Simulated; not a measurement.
# bcc Nb

These are PBE (plane waves, PAW) values and carry that method's errors.

Numerical settings: plane-wave cutoff 500 eV, 2×2×2 k mesh, Fermi–Dirac smearing 0.1 eV, cell of 250 sites, scalar-relativistic PAW data made under PBE.

Cell: relaxed at this level.

```
Property                                     Result
------------------------------------------  -------
vacancy formation energy                    2.70 eV
vacancy formation energy before relaxation  2.98 eV
```

Measured, for comparison: vacancy formation energy 2.65 ± 0.3 eV (no zero-point or thermal correction, monovacancy, our sources range from 2.65 to 2.83; as tabulated in Mehl and Papaconstantopoulos (1996), arXiv:mtrl-th/9602003). Computed (rounded) less measured: vacancy formation energy +0.050 eV (inside the range of the sources held).

Note: energies are extrapolated to zero smearing, and mesh and cell size move such values by some hundredths of an eV or more.

The computed numbers hold no vibrational or temperature effects.
